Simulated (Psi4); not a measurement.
**BLYP/def2-TZVPPD run of SiO (SMILES O=[Si])**

Aim: the vertical ionisation energy of SiO at BLYP/def2-TZVPPD, from 2 runs. 

Program for the calculation: Psi4 1.11.

1 further run of the same task is left out (it didn't finish).

**What is known from experiment.**

The adiabatic ionisation energy of gaseous SiO is estimated as $11.59 \pm 0.01$ eV from 1+1 REMPI of a laser-ablated plume in a Paul trap, allowing for a lowering of the threshold by the trap field of at most about 17 meV [1]. An earlier photoelectron value, quoted in the same work, is $11.61 \pm 0.01$ eV [1]. The two agree within their uncertainties, though the photoelectron value is reported to disagree with an earlier fit to a Rydberg series [1].

The $A\,^1\Pi \leftarrow X\,^1\Sigma^+$ absorption of SiO in solid neon is a vibrational progression that starts at about 235 nm at 6 K [2] and extends to shorter wavelengths. A very weak progression from laser-vaporised $\mathrm{Mg_2SiO_4}$, also in neon, originates at 234 nm at 6.3 K [3]. In the gas, REMPI places the (5,0) band at 213.977 nm and the (6,0) band at 210.47 nm [1]. These are origins and single vibronic bands, not vertical excitation energies.

The Si–O stretching fundamental in solid neon lies at 1228 $\mathrm{cm^{-1}}$ at 6.3 K [3]; a second study, at 6.5 K, finds 1228.5 $\mathrm{cm^{-1}}$ in one experiment and 1228.0 $\mathrm{cm^{-1}}$ in the others [4]. Anharmonicity puts the harmonic wavenumber of the free molecule roughly 12 $\mathrm{cm^{-1}}$ above its fundamental.

Sources

[1] "IP determination and 1+1 REMPI spectrum of SiO at 210-220 nm with implications for SiO$^{+}$ ion trap loading" (2017, arXiv:1710.08905)
[2] "Formation of silicon oxide grains at low temperature" (2013, arXiv:1312.5517)
[3] "Cold condensation of dust in the ISM" (2015, arXiv:1502.00388)
[4] "Separate silicate and carbonaceous solids formed from mixed atomic and molecular species diffusing in neon ice" (2020, arXiv:2002.10728)

The runs below aren't set against these values.

**1. The system as given**

SiO: 2 atoms, total charge 0, spin state singlet. SMILES: `O=[Si]`. The coordinates come from a PBE0-D4/def2-TZVP relaxation.

Bond lengths: O1–Si2 1.509 Å.

**2. A single-point energy at BLYP/def2-TZVPPD**

calc.dat reads:

```
memory 1600 MB

molecule molecule1 {
  O
  Si 1 1.508728
  symmetry c1
}

set {
  basis                def2-TZVPPD
  reference            rks
  puream               true
  e_convergence        1e-09
  d_convergence        1e-08
  scf_type             pk
  dft_radial_points    99
  dft_spherical_points 590
}

energy_value = energy('blyp')
```

The run is started by

```sh
$ psi4 -i calc.dat -o calc.out -n 1
```

calc.out:

```text
[...]
  Running in c1 symmetry.
[...]
  Nuclear repulsion =   39.283321841339195
[...]
  Multiplicity = 1
[...]
  Nalpha       = 11
  Nbeta        = 11
[...]
    Number of basis functions: 88
[...]
   @RKS iter   1:  -364.35330661552860   -7.40095e-02   1.19332e-02 DIIS/ADIIS
[...]
   @RKS iter  11:  -364.77424606787338   -2.85922e-11   2.67623e-09 DIIS
[...]
    Orbital Energies [Eh]
    ---------------------
    Doubly Occupied:
       1A    -65.495331     2A    -18.763000     3A     -5.081258
       4A     -3.501443     5A     -3.501443     6A     -3.493738
       7A     -0.853384     8A     -0.387359     9A     -0.292234
      10A     -0.292234    11A     -0.270442
[...]
  @RKS Final Energy:  -364.77424606787338
   => Energetics <=
    Nuclear Repulsion Energy =             39.2833218413391947
    One-Electron Energy =                -583.1806936489181226
    Two-Electron Energy =                 208.5846580052258332
    DFT Exchange-Correlation Energy =     -29.4615322655203293
    Empirical Dispersion Energy =           0.0000000000000000
    VV10 Nonlocal Energy =                  0.0000000000000000
    Total Energy =                       -364.7742460678733778
[...]
 Multipole Moments:
 ------------------------------------------------------------------------------------
     Multipole            Electronic (a.u.)      Nuclear  (a.u.)        Total (a.u.)
 ------------------------------------------------------------------------------------
 L = 1.  Multiply by 2.5417464519 to convert [e a0] to [Debye]
 Dipole X            :          0.0000000            0.0000000            0.0000000
 Dipole Y            :         -0.0000000            0.0000000           -0.0000000
 Dipole Z            :          1.1668125            0.0073522            1.1741647
 Magnitude           :                                                    1.1741647
[...]
```

Run time: 5.7 s. Hardware: 1 thread of AMD EPYC 7R43 (Zen 3), shared host; peak memory 0.58 GiB.

**3. The doublet cation**

calc.inp reads:

```
memory 1600 mb

molecule mol {
  1 2
  O     -0.640700     0.231500    -0.324000
  Si     0.640700    -0.231500     0.324000
  symmetry c1
  no_reorient
  no_com
}

set {
  reference            uks
  puream               true
  e_convergence        1e-09
  d_convergence        1e-08
  scf_type             pk
  dft_radial_points    99
  dft_spherical_points 590
  maxiter              200
}

e_tot, wfn = energy("blyp/def2-TZVPPD", return_wfn=True)
```

The run is started by

```sh
$ psi4 -n 1 calc.inp calc.out
```

calc.out:

```text
[...]
  Running in c1 symmetry.
[...]
  Nuclear repulsion =   39.283332351226669
[...]
  Multiplicity = 2
[...]
  Nalpha       = 11
  Nbeta        = 10
[...]
    Number of basis functions: 88
[...]
   @UKS iter   1:  -363.92453716190789    3.54759e-01   1.14533e-02 DIIS/ADIIS
[...]
   @UKS iter  13:  -364.36208577444376   -3.75167e-12   2.34377e-09 DIIS
[...]
   @S^2 Observed:                7.540474608E-01
[...]
    Orbital Energies [Eh]
    ---------------------
    Alpha Occupied:
       1A    -65.873936     2A    -19.114943     3A     -5.450278
       4A     -3.869235     5A     -3.869235     6A     -3.868054
       7A     -1.192978     8A     -0.726189     9A     -0.611654
      10A     -0.604470    11A     -0.604470
    Alpha Virtual:
      12A     -0.393470    13A     -0.393470    14A     -0.268499
      15A     -0.160674    16A     -0.135673    17A     -0.135673
      18A     -0.090454    19A     -0.090454    20A     -0.085598
      21A     -0.083385    22A     -0.083385    23A     -0.035323
      24A      0.025822    25A      0.037204    26A      0.037204
[...]
  @UKS Final Energy:  -364.36208577444376
   => Energetics <=
    Nuclear Repulsion Energy =             39.2833323512266688
    One-Electron Energy =                -575.5904173797646308
    Two-Electron Energy =                 201.1072969795438610
    DFT Exchange-Correlation Energy =     -29.1622977254497258
    Empirical Dispersion Energy =           0.0000000000000000
    VV10 Nonlocal Energy =                  0.0000000000000000
    Total Energy =                       -364.3620857744437558
[...]
 Multipole Moments:
 ------------------------------------------------------------------------------------
     Multipole            Electronic (a.u.)      Nuclear  (a.u.)        Total (a.u.)
 ------------------------------------------------------------------------------------
 L = 1.  Multiply by 2.5417464519 to convert [e a0] to [Debye]
 Dipole X            :         -5.4987711            7.2644852            1.7657140
 Dipole Y            :          1.9868355           -2.6248296           -0.6379941
 Dipole Z            :         -2.7807115            3.6736276            0.8929161
 Magnitude           :                                                    2.0789617
[...]
```

Wall time 9.9 s (1 thread of AMD EPYC 7R43 (Zen 3), shared host); peak memory 0.58 GiB.

**4. Outcome**

Level: BLYP/def2-TZVPPD.

| quantity | value |
| --- | --- |
| singlet SiO: total energy | -364.77425 Eh |
| singlet SiO: dipole moment | 2.98 D |
| singlet SiO: HOMO energy | -7.36 eV |
| singlet SiO: LUMO energy | -2.74 eV |
| singlet SiO: HOMO–LUMO gap | 4.62 eV |
| doublet cation: total energy | -364.36209 Eh |
| doublet cation: HOMO energy (highest over α and β) | -16.17 eV |
| doublet cation: LUMO energy (lowest over α and β) | -15.15 eV |
| doublet cation: ⟨S²⟩ | 0.754 |
| vertical ionisation energy (to the doublet cation) | 11.215 eV |

The vertical ionisation energy comes to 11.22 eV (259 kcal/mol). −ε(HOMO) before ionisation, 7.36 eV, is 3.86 eV below this ionisation energy.
